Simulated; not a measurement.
# BH4+ (singlet): PBE, r2SCAN, PBE0, B3LYP over a scan of the scale of all distances, cc-pVDZ

How well do these functionals follow the top wave-function level for BH4+ (singlet) over a scan of the scale of all distances?

Program: an electronic-structure code, Gaussian basis. Level of theory: cc-pVDZ, all electrons in the functionals. These are calculated values, not measurements.

Plan: PBE, r2SCAN, PBE0, B3LYP, at 0.872; 1.000; 1.105; 1.317; 1.523; 1.718; 1.993; 2.369.

13 further runs of the same task are left out: 7 that didn't finish, 6 set aside as unsound or not needed.

## 1. What is computed

The geometry derives from a PBE0/def2-TZVP stationary point (not a proven minimum). All distances are scaled together.

5 atoms, charge 1, spin multiplicity 1.

Atoms are counted from 1 here; the program's logs count them from 0.

Bond lengths: B1–H2 1.210 Å, B1–H3 1.210 Å, B1–H4 1.210 Å, B1–H5 1.210 Å. Angles: H2–B1–H3 90.0°, H2–B1–H4 90.0°, H2–B1–H5 180.0°, H3–B1–H4 180.0°, H3–B1–H5 90.0°, H4–B1–H5 90.0°.

No dispersion term is added. B3LYP takes the VWN-RPA correlation.

The geometry shown and the zero of energy belong to the point 1.000. The yardstick, FCI, and other wave-function levels (R restricted, U unrestricted, valence and pair active spaces) come from earlier runs.

## 2. PBE, 0.872

The input, in.yaml:

```yaml
crystal:
  periodic: [false, false, false]
  atoms:
    - {symbol: B, position_ang: [0.000000, 0.000000, 0.000000]}
    - {symbol: H, position_ang: [-0.013588, 0.751164, 0.741054]}
    - {symbol: H, position_ang: [-0.018594, -0.741171, 0.750941]}
    - {symbol: H, position_ang: [0.018594, 0.741171, -0.750941]}
    - {symbol: H, position_ang: [0.013588, -0.751164, -0.741054]}
basis:
  gaussian: {orbitals: cc-pVDZ}
total_charge: 1
hamiltonian: {xc: {name: PBE}}
output: {orbitals: {seedname: orbitals}}
```

Started as:

```console
> dft run in.yaml --threads 1 --pin off --events-out ev --progress --plain --max-ram 2393MiB
```

What it wrote:

```text
Functional definition: PBE
  name "PBE"
  cite "Perdew, Burke & Ernzerhof, Phys. Rev. Lett. 77, 3865 (1996) doi:10.1103/PhysRevLett.77.3865"
  parent pbe
  parameter kappa = 0.804
  parameter beta = 0.06672455060314922
  exchange = pbe_x(kappa = kappa, mu = beta*pi^2/3)
  correlation = pbe_c(beta = beta)
386 factors; their error is unknown
mean field evaluation 1: about -723.7317 eV, gradient 2.6e1 eV
mean field evaluation 2: about -725.3132 eV, gradient 1.6e1 eV
mean field evaluation 4: about -726.1395 eV, gradient 5.9e-2 eV
mean field evaluation 8: about -726.1218 eV, gradient 1.0e-4 eV
mean field -726.12180115 eV, -26.6844840090 hartree, gradient 6.4e-6 eV, S^2 0.000000; 0 other end points of the search recorded, 0 dependent functions left out
reference -726.12182607 eV, -26.6844849250 hartree; 4, 4 occupied and 30, 30 virtual orbitals, 386 factors
Total energy: -726.12182607 eV, -26.6844849250 hartree
```

It took 0.3 s on 1 thread of Arm Neoverse V1, shared host.

## 3. PBE, 1.000

The input, in.yaml:

```yaml
crystal:
  periodic: [false, false, false]
  atoms:
    - {symbol: B, position_ang: [0.000000, 0.000000, 0.000000]}
    - {symbol: H, position_ang: [-0.015583, 0.861426, 0.849833]}
    - {symbol: H, position_ang: [-0.021323, -0.849967, 0.861171]}
    - {symbol: H, position_ang: [0.021323, 0.849967, -0.861171]}
    - {symbol: H, position_ang: [0.015583, -0.861426, -0.849833]}
basis:
  gaussian: {orbitals: cc-pVDZ}
total_charge: 1
hamiltonian: {xc: {name: PBE}}
output: {orbitals: {seedname: orbitals}}
```

Launched as before.

What it wrote (excerpt; [...] marks lines left out):

```text
Functional definition: PBE
  name "PBE"
  cite "Perdew, Burke & Ernzerhof, Phys. Rev. Lett. 77, 3865 (1996) doi:10.1103/PhysRevLett.77.3865"
  parent pbe
[...]
386 factors; their error is unknown
[...]
mean field -727.78252543 eV, -26.7455145009 hartree, gradient 1.1e-5 eV, S^2 0.000000; 0 other end points of the search recorded, 0 dependent functions left out
reference -727.78255054 eV, -26.7455154236 hartree; 4, 4 occupied and 30, 30 virtual orbitals, 386 factors
Total energy: -727.78255054 eV, -26.7455154236 hartree
```

It took 0.3 s on 1 thread of Arm Neoverse V1, shared host.

## 4. PBE, 1.105

The input, in.yaml:

```yaml
crystal:
  periodic: [false, false, false]
  atoms:
    - {symbol: B, position_ang: [0.000000, 0.000000, 0.000000]}
    - {symbol: H, position_ang: [-0.017219, 0.951876, 0.939065]}
    - {symbol: H, position_ang: [-0.023562, -0.939213, 0.951594]}
    - {symbol: H, position_ang: [0.023562, 0.939213, -0.951594]}
    - {symbol: H, position_ang: [0.017219, -0.951876, -0.939065]}
basis:
  gaussian: {orbitals: cc-pVDZ}
total_charge: 1
hamiltonian: {xc: {name: PBE}}
output: {orbitals: {seedname: orbitals}}
```

The command is unchanged.

What it wrote (excerpt; [...] marks lines left out):

```text
Functional definition: PBE
  name "PBE"
  cite "Perdew, Burke & Ernzerhof, Phys. Rev. Lett. 77, 3865 (1996) doi:10.1103/PhysRevLett.77.3865"
  parent pbe
[...]
386 factors; their error is unknown
[...]
mean field -727.41905265 eV, -26.7321571225 hartree, gradient 1.5e-5 eV, S^2 0.000000; 0 other end points of the search recorded, 0 dependent functions left out
reference -727.41907845 eV, -26.7321580707 hartree; 4, 4 occupied and 30, 30 virtual orbitals, 386 factors
Total energy: -727.41907845 eV, -26.7321580707 hartree
```

Wall time 0.33 s (1 thread of Arm Neoverse V1, shared host).

From 1.000: +8.4 kcal/mol.

## 5. PBE, 1.317

The input, in.yaml:

```yaml
crystal:
  periodic: [false, false, false]
  atoms:
    - {symbol: B, position_ang: [0.000000, 0.000000, 0.000000]}
    - {symbol: H, position_ang: [-0.020523, 1.134498, 1.119230]}
    - {symbol: H, position_ang: [-0.028082, -1.119406, 1.134162]}
    - {symbol: H, position_ang: [0.028082, 1.119406, -1.134162]}
    - {symbol: H, position_ang: [0.020523, -1.134498, -1.119230]}
basis:
  gaussian: {orbitals: cc-pVDZ}
total_charge: 1
magnetization: {spin_polarized: true, initial_magnetization: 0}
hamiltonian: {xc: {name: PBE}}
output: {orbitals: {seedname: orbitals}}
```

The command is unchanged.

What it wrote (excerpt; [...] marks lines left out):

```text
Functional definition: PBE
  name "PBE"
  cite "Perdew, Burke & Ernzerhof, Phys. Rev. Lett. 77, 3865 (1996) doi:10.1103/PhysRevLett.77.3865"
  parent pbe
[...]
386 factors; their error is unknown
[...]
mean field -724.74882880 eV, -26.6340282058 hartree, gradient 3.4e-6 eV, S^2 0.000000; 0 other end points of the search recorded, 0 dependent functions left out
reference -724.74885661 eV, -26.6340292282 hartree; 4, 4 occupied and 30, 30 virtual orbitals, 386 factors
Total energy: -724.74885661 eV, -26.6340292282 hartree
```

Wall time 0.51 s (1 thread of Arm Neoverse V1, shared host).

From the report: ⟨S²⟩ of the determinant 0.000 (pure singlet: 0.00).

From 1.000: +70.0 kcal/mol.

## 6. PBE, 1.523

The input, in.yaml:

```yaml
crystal:
  periodic: [false, false, false]
  atoms:
    - {symbol: B, position_ang: [0.000000, 0.000000, 0.000000]}
    - {symbol: H, position_ang: [-0.023733, 1.311952, 1.294296]}
    - {symbol: H, position_ang: [-0.032475, -1.294500, 1.311563]}
    - {symbol: H, position_ang: [0.032475, 1.294500, -1.311563]}
    - {symbol: H, position_ang: [0.023733, -1.311952, -1.294296]}
basis:
  gaussian: {orbitals: cc-pVDZ}
total_charge: 1
magnetization: {spin_polarized: true, initial_magnetization: 0}
hamiltonian: {xc: {name: PBE}}
output: {orbitals: {seedname: orbitals}}
```

The command is unchanged.

What it wrote (excerpt; [...] marks lines left out):

```text
Functional definition: PBE
  name "PBE"
  cite "Perdew, Burke & Ernzerhof, Phys. Rev. Lett. 77, 3865 (1996) doi:10.1103/PhysRevLett.77.3865"
  parent pbe
[...]
386 factors; their error is unknown
[...]
mean field -721.55381866 eV, -26.5166137490 hartree, gradient 1.3e-5 eV, S^2 0.000000; 1 other end points of the search recorded, 0 dependent functions left out
reference -721.55384822 eV, -26.5166148355 hartree; 4, 4 occupied and 30, 30 virtual orbitals, 386 factors
Total energy: -721.55384822 eV, -26.5166148355 hartree
```

Wall time 1.1 s (1 thread of Arm Neoverse V1, shared host).

From the report: ⟨S²⟩ of the determinant 0.000 (pure singlet: 0.00).

From 1.000: +143.6 kcal/mol.

## 7. PBE, 1.718

The input, in.yaml:

```yaml
crystal:
  periodic: [false, false, false]
  atoms:
    - {symbol: B, position_ang: [0.000000, 0.000000, 0.000000]}
    - {symbol: H, position_ang: [-0.026772, 1.479930, 1.460013]}
    - {symbol: H, position_ang: [-0.036633, -1.460243, 1.479492]}
    - {symbol: H, position_ang: [0.036633, 1.460243, -1.479492]}
    - {symbol: H, position_ang: [0.026772, -1.479930, -1.460013]}
basis:
  gaussian: {orbitals: cc-pVDZ}
total_charge: 1
magnetization: {spin_polarized: true, initial_magnetization: 0}
hamiltonian: {xc: {name: PBE}}
output: {orbitals: {seedname: orbitals}}
```

The command is unchanged.

What it wrote (excerpt; [...] marks lines left out):

```text
Functional definition: PBE
  name "PBE"
  cite "Perdew, Burke & Ernzerhof, Phys. Rev. Lett. 77, 3865 (1996) doi:10.1103/PhysRevLett.77.3865"
  parent pbe
[...]
386 factors; their error is unknown
[...]
mean field -719.08739605 eV, -26.4259743898 hartree, gradient 5.2e-5 eV, S^2 0.973010; 10 other end points of the search recorded, 0 dependent functions left out
reference -719.08742880 eV, -26.4259755933 hartree; 4, 4 occupied and 30, 30 virtual orbitals, 386 factors
Total energy: -719.08742880 eV, -26.4259755933 hartree
```

Run time: 3.1 s. Hardware: 1 thread of Arm Neoverse V1, shared host.

From the report: ⟨S²⟩ of the determinant 0.973 (pure singlet: 0.00). The determinant is far from a pure spin state, so its energy mixes those of several spin states (harmless only where they are near-degenerate, as at dissociation).

From 1.000: +200.5 kcal/mol.

## 8. PBE, 1.993

The input, in.yaml:

```yaml
crystal:
  periodic: [false, false, false]
  atoms:
    - {symbol: B, position_ang: [0.000000, 0.000000, 0.000000]}
    - {symbol: H, position_ang: [-0.031057, 1.716822, 1.693717]}
    - {symbol: H, position_ang: [-0.042497, -1.693984, 1.716314]}
    - {symbol: H, position_ang: [0.042497, 1.693984, -1.716314]}
    - {symbol: H, position_ang: [0.031057, -1.716822, -1.693717]}
basis:
  gaussian: {orbitals: cc-pVDZ}
total_charge: 1
magnetization: {spin_polarized: true, initial_magnetization: 0}
hamiltonian: {xc: {name: PBE}}
output: {orbitals: {seedname: orbitals}}
```

Launched as before.

What it wrote (excerpt; [...] marks lines left out):

```text
Functional definition: PBE
  name "PBE"
  cite "Perdew, Burke & Ernzerhof, Phys. Rev. Lett. 77, 3865 (1996) doi:10.1103/PhysRevLett.77.3865"
  parent pbe
[...]
386 factors; their error is unknown
[...]
mean field -717.42002851 eV, -26.3646997629 hartree, gradient 1.1e-5 eV, S^2 1.752614; 12 other end points of the search recorded, 0 dependent functions left out
reference -717.42006574 eV, -26.3647011313 hartree; 4, 4 occupied and 30, 30 virtual orbitals, 386 factors
Total energy: -717.42006574 eV, -26.3647011313 hartree
```

Run time: 3.7 s. Hardware: 1 thread of Arm Neoverse V1, shared host.

From the report: ⟨S²⟩ of the determinant 1.753 (pure singlet: 0.00). The determinant is far from a pure spin state, so its energy mixes those of several spin states (harmless only where they are near-degenerate, as at dissociation).

From 1.000: +239.0 kcal/mol.

## 9. PBE, 2.369

The input, in.yaml:

```yaml
crystal:
  periodic: [false, false, false]
  atoms:
    - {symbol: B, position_ang: [0.000000, 0.000000, 0.000000]}
    - {symbol: H, position_ang: [-0.036916, 2.040719, 2.013254]}
    - {symbol: H, position_ang: [-0.050514, -2.013572, 2.040114]}
    - {symbol: H, position_ang: [0.050514, 2.013572, -2.040114]}
    - {symbol: H, position_ang: [0.036916, -2.040719, -2.013254]}
basis:
  gaussian: {orbitals: cc-pVDZ}
total_charge: 1
magnetization: {spin_polarized: true, initial_magnetization: 0}
hamiltonian: {xc: {name: PBE}}
output: {orbitals: {seedname: orbitals}}
```

The command is unchanged.

What it wrote (excerpt; [...] marks lines left out):

```text
Functional definition: PBE
  name "PBE"
  cite "Perdew, Burke & Ernzerhof, Phys. Rev. Lett. 77, 3865 (1996) doi:10.1103/PhysRevLett.77.3865"
  parent pbe
[...]
386 factors; their error is unknown
[...]
mean field -716.53235786 eV, -26.3320784681 hartree, gradient 1.5e-5 eV, S^2 1.936442; 17 other end points of the search recorded, 0 dependent functions left out
reference -716.53240056 eV, -26.3320800373 hartree; 4, 4 occupied and 30, 30 virtual orbitals, 386 factors
Total energy: -716.53240056 eV, -26.3320800373 hartree
```

Run time: 4.6 s. Hardware: 1 thread of Arm Neoverse V1, shared host.

From the report: ⟨S²⟩ of the determinant 1.936 (pure singlet: 0.00). The determinant is far from a pure spin state, so its energy mixes those of several spin states (harmless only where they are near-degenerate, as at dissociation).

From 1.000: +259.4 kcal/mol.

## 10. r2SCAN, 0.872

The input, in.yaml:

```yaml
crystal:
  periodic: [false, false, false]
  atoms:
    - {symbol: B, position_ang: [0.000000, 0.000000, 0.000000]}
    - {symbol: H, position_ang: [-0.013588, 0.751164, 0.741054]}
    - {symbol: H, position_ang: [-0.018594, -0.741171, 0.750941]}
    - {symbol: H, position_ang: [0.018594, 0.741171, -0.750941]}
    - {symbol: H, position_ang: [0.013588, -0.751164, -0.741054]}
basis:
  gaussian: {orbitals: cc-pVDZ}
total_charge: 1
hamiltonian: {xc: {name: r2SCAN}}
output: {forces: true}
```

Same command.

What it wrote (excerpt; [...] marks lines left out):

```text
Functional definition: r2SCAN
  name "r2SCAN"
  cite "Furness, Kaplan, Ning, Perdew & Sun, J. Phys. Chem. Lett. 11, 8208 (2020) doi:10.1021/acs.jpclett.0c02405"
  cite "Furness, Kaplan, Ning, Perdew & Sun, J. Phys. Chem. Lett. 11, 9248 (2020) doi:10.1021/acs.jpclett.0c03077"
  parent r2scan
[...]
386 factors; their error is unknown
[...]
Atom 1 at    -0.013588     0.751164     0.741054 Å, force    -0.068561     3.790136     3.739126 eV/Å
Atom 2 at    -0.018594    -0.741171     0.750941 Å, force    -0.093820    -3.739722     3.789020 eV/Å
Atom 3 at     0.018594     0.741171    -0.750941 Å, force     0.093820     3.739722    -3.789020 eV/Å
Atom 4 at     0.013588    -0.751164    -0.741054 Å, force     0.068561    -3.790136    -3.739126 eV/Å
Dipole moment:     0.000000     0.000000    -0.000000 e Å
```

It took 0.9 s on 1 thread of Arm Neoverse V1, shared host.

## 11. r2SCAN, 1.000

The input, in.yaml:

```yaml
crystal:
  periodic: [false, false, false]
  atoms:
    - {symbol: B, position_ang: [0.000000, 0.000000, 0.000000]}
    - {symbol: H, position_ang: [-0.015583, 0.861426, 0.849833]}
    - {symbol: H, position_ang: [-0.021323, -0.849967, 0.861171]}
    - {symbol: H, position_ang: [0.021323, 0.849967, -0.861171]}
    - {symbol: H, position_ang: [0.015583, -0.861426, -0.849833]}
basis:
  gaussian: {orbitals: cc-pVDZ}
total_charge: 1
hamiltonian: {xc: {name: r2SCAN}}
output: {forces: true}
```

Launched as before.

What it wrote (excerpt; [...] marks lines left out):

```text
Functional definition: r2SCAN
  name "r2SCAN"
  cite "Furness, Kaplan, Ning, Perdew & Sun, J. Phys. Chem. Lett. 11, 8208 (2020) doi:10.1021/acs.jpclett.0c02405"
  cite "Furness, Kaplan, Ning, Perdew & Sun, J. Phys. Chem. Lett. 11, 9248 (2020) doi:10.1021/acs.jpclett.0c03077"
  parent r2scan
[...]
386 factors; their error is unknown
[...]
Atom 1 at    -0.015583     0.861426     0.849833 Å, force    -0.002736     0.151248     0.149213 eV/Å
Atom 2 at    -0.021323    -0.849967     0.861171 Å, force    -0.003744    -0.149234     0.151201 eV/Å
Atom 3 at     0.021323     0.849967    -0.861171 Å, force     0.003744     0.149234    -0.151201 eV/Å
Atom 4 at     0.015583    -0.861426    -0.849833 Å, force     0.002736    -0.151248    -0.149213 eV/Å
Dipole moment:     0.000000     0.000000     0.000000 e Å
```

Wall time 0.9 s (1 thread of Arm Neoverse V1, shared host).

## 12. r2SCAN, 1.105

The input, in.yaml:

```yaml
crystal:
  periodic: [false, false, false]
  atoms:
    - {symbol: B, position_ang: [0.000000, 0.000000, 0.000000]}
    - {symbol: H, position_ang: [-0.017219, 0.951876, 0.939065]}
    - {symbol: H, position_ang: [-0.023562, -0.939213, 0.951594]}
    - {symbol: H, position_ang: [0.023562, 0.939213, -0.951594]}
    - {symbol: H, position_ang: [0.017219, -0.951876, -0.939065]}
basis:
  gaussian: {orbitals: cc-pVDZ}
total_charge: 1
hamiltonian: {xc: {name: r2SCAN}}
```

Launched as before.

What it wrote (excerpt; [...] marks lines left out):

```text
Functional definition: r2SCAN
  name "r2SCAN"
  cite "Furness, Kaplan, Ning, Perdew & Sun, J. Phys. Chem. Lett. 11, 8208 (2020) doi:10.1021/acs.jpclett.0c02405"
  cite "Furness, Kaplan, Ning, Perdew & Sun, J. Phys. Chem. Lett. 11, 9248 (2020) doi:10.1021/acs.jpclett.0c03077"
  parent r2scan
[...]
386 factors; their error is unknown
[...]
mean field -728.15507829 eV, -26.7592055657 hartree, gradient 9.1e-6 eV, S^2 0.000000; 0 other end points of the search recorded, 0 dependent functions left out
reference -728.15508580 eV, -26.7592058421 hartree; 4, 4 occupied and 30, 30 virtual orbitals, 386 factors
Total energy: -728.15508580 eV, -26.7592058421 hartree
```

Wall time 0.78 s (1 thread of Arm Neoverse V1, shared host).

From 1.000: +11.0 kcal/mol.

## 13. r2SCAN, 1.317

The input, in.yaml:

```yaml
crystal:
  periodic: [false, false, false]
  atoms:
    - {symbol: B, position_ang: [0.000000, 0.000000, 0.000000]}
    - {symbol: H, position_ang: [-0.020523, 1.134498, 1.119230]}
    - {symbol: H, position_ang: [-0.028082, -1.119406, 1.134162]}
    - {symbol: H, position_ang: [0.028082, 1.119406, -1.134162]}
    - {symbol: H, position_ang: [0.020523, -1.134498, -1.119230]}
basis:
  gaussian: {orbitals: cc-pVDZ}
total_charge: 1
magnetization: {spin_polarized: true, initial_magnetization: 0}
hamiltonian: {xc: {name: r2SCAN}}
output: {forces: true}
```

Same command.

What it wrote (excerpt; [...] marks lines left out):

```text
Functional definition: r2SCAN
  name "r2SCAN"
  cite "Furness, Kaplan, Ning, Perdew & Sun, J. Phys. Chem. Lett. 11, 8208 (2020) doi:10.1021/acs.jpclett.0c02405"
  cite "Furness, Kaplan, Ning, Perdew & Sun, J. Phys. Chem. Lett. 11, 9248 (2020) doi:10.1021/acs.jpclett.0c03077"
  parent r2scan
[...]
386 factors; their error is unknown
[...]
Atom 1 at    -0.020523     1.134498     1.119230 Å, force     0.042849    -2.368683    -2.336805 eV/Å
Atom 2 at    -0.028082    -1.119406     1.134162 Å, force     0.058632     2.337173    -2.367981 eV/Å
Atom 3 at     0.028082     1.119406    -1.134162 Å, force    -0.058632    -2.337173     2.367981 eV/Å
Atom 4 at     0.020523    -1.134498    -1.119230 Å, force    -0.042849     2.368683     2.336805 eV/Å
Dipole moment:    -0.000000    -0.000000    -0.000000 e Å
```

Wall time 1.4 s (1 thread of Arm Neoverse V1, shared host).

From the report: ⟨S²⟩ of the determinant 0.000 (pure singlet: 0.00).

From 1.000: +77.2 kcal/mol.

## 14. r2SCAN, 1.523

The input, in.yaml:

```yaml
crystal:
  periodic: [false, false, false]
  atoms:
    - {symbol: B, position_ang: [0.000000, 0.000000, 0.000000]}
    - {symbol: H, position_ang: [-0.023733, 1.311952, 1.294296]}
    - {symbol: H, position_ang: [-0.032475, -1.294500, 1.311563]}
    - {symbol: H, position_ang: [0.032475, 1.294500, -1.311563]}
    - {symbol: H, position_ang: [0.023733, -1.311952, -1.294296]}
basis:
  gaussian: {orbitals: cc-pVDZ}
total_charge: 1
magnetization: {spin_polarized: true, initial_magnetization: 0}
hamiltonian: {xc: {name: r2SCAN}}
```

The command is unchanged.

What it wrote (excerpt; [...] marks lines left out):

```text
Functional definition: r2SCAN
  name "r2SCAN"
  cite "Furness, Kaplan, Ning, Perdew & Sun, J. Phys. Chem. Lett. 11, 8208 (2020) doi:10.1021/acs.jpclett.0c02405"
  cite "Furness, Kaplan, Ning, Perdew & Sun, J. Phys. Chem. Lett. 11, 9248 (2020) doi:10.1021/acs.jpclett.0c03077"
  parent r2scan
[...]
386 factors; their error is unknown
[...]
mean field -721.99355670 eV, -26.5327738241 hartree, gradient 2.0e-5 eV, S^2 0.479707; 7 other end points of the search recorded, 0 dependent functions left out
reference -721.99356725 eV, -26.5327742115 hartree; 4, 4 occupied and 30, 30 virtual orbitals, 386 factors
Total energy: -721.99356725 eV, -26.5327742115 hartree
```

Run time: 3.7 s. Hardware: 1 thread of Arm Neoverse V1, shared host.

From the report: ⟨S²⟩ of the determinant 0.480 (pure singlet: 0.00).

From 1.000: +153.1 kcal/mol.

## 15. r2SCAN, 1.718

The input, in.yaml:

```yaml
crystal:
  periodic: [false, false, false]
  atoms:
    - {symbol: B, position_ang: [0.000000, 0.000000, 0.000000]}
    - {symbol: H, position_ang: [-0.026772, 1.479930, 1.460013]}
    - {symbol: H, position_ang: [-0.036633, -1.460243, 1.479492]}
    - {symbol: H, position_ang: [0.036633, 1.460243, -1.479492]}
    - {symbol: H, position_ang: [0.026772, -1.479930, -1.460013]}
basis:
  gaussian: {orbitals: cc-pVDZ}
total_charge: 1
magnetization: {spin_polarized: true, initial_magnetization: 0}
hamiltonian: {xc: {name: r2SCAN}}
```

The command is unchanged.

What it wrote (excerpt; [...] marks lines left out):

```text
Functional definition: r2SCAN
  name "r2SCAN"
  cite "Furness, Kaplan, Ning, Perdew & Sun, J. Phys. Chem. Lett. 11, 8208 (2020) doi:10.1021/acs.jpclett.0c02405"
  cite "Furness, Kaplan, Ning, Perdew & Sun, J. Phys. Chem. Lett. 11, 9248 (2020) doi:10.1021/acs.jpclett.0c03077"
  parent r2scan
[...]
386 factors; their error is unknown
[...]
mean field -719.84210311 eV, -26.4537093629 hartree, gradient 1.9e-5 eV, S^2 1.261820; 5 other end points of the search recorded, 0 dependent functions left out
reference -719.84211484 eV, -26.4537097940 hartree; 4, 4 occupied and 30, 30 virtual orbitals, 386 factors
Total energy: -719.84211484 eV, -26.4537097940 hartree
```

It took 3.7 s on 1 thread of Arm Neoverse V1, shared host.

From the report: ⟨S²⟩ of the determinant 1.262 (pure singlet: 0.00). The determinant is far from a pure spin state, so its energy mixes those of several spin states (harmless only where they are near-degenerate, as at dissociation).

From 1.000: +202.7 kcal/mol.

[end of part 1 of 3]
